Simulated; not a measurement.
In plane-wave PAW PBE+D3(BJ), Bi2Te3 in the trigonal phase (R-3m; Bi on 6c, Te on 6c, Te on 3a) relaxes to a = 4.387 Å, c = 30.286 Å. Bi has 6 nearest neighbours from 3.07 Å (octahedral); Te on 6c has 3 nearest neighbours from 3.07 Å (trigonal pyramidal); Te on 3a has 6 nearest neighbours from 3.24 Å (octahedral). Its formation energy from the elements is -0.23 eV/atom, with no fitted shifts.

Without spin–orbit coupling, the Kohn–Sham gap is 0.27 eV (direct). The valence maximum lies at Γ and the conduction minimum at Γ. Gap from PBE+D3(BJ) with spin–orbit coupling: about 0.15 eV on the mesh and path. Spin–orbit coupling inverts the bands at Γ and moves the valence maximum away from it, so the following masses, computed at Γ without it, don't describe the real carriers. The electron mass is 0.073, 0.073, 0.13 mₑ (principal values). The hole mass is 0.052, 0.052, 0.14 mₑ (principal values).

The bulk modulus is 34.4 GPa.

Measured, for comparison: a (Å) 4.386 [temperature not stated; as given in Xin Luo, Michael B. Sullivan, Su Ying Quek, Physical Review B (2012), arXiv:1308.1523] against 4.387; c (Å) 30.497 [temperature not stated; as given in Xin Luo, Michael B. Sullivan, Su Ying Quek, Physical Review B (2012), arXiv:1308.1523] against 30.286; B₀ (GPa) 37.0 [temperature not stated; sources disagree; as given in Cormac Toher, Corey Oses, Jose J. Plata et al., Physical Review Materials (2017), arXiv:1611.05714] against 34.4. The calculation is for a static lattice.

The PBE+D3(BJ) relaxation kept the symmetry of its start. The references are the lowest solids computed at this level, not always the standard phases. Scalar-relativistic: spin–orbit coupling is off unless named, which matters more the heavier the elements.

Potentials: the earlier of the program's two PAW sets.
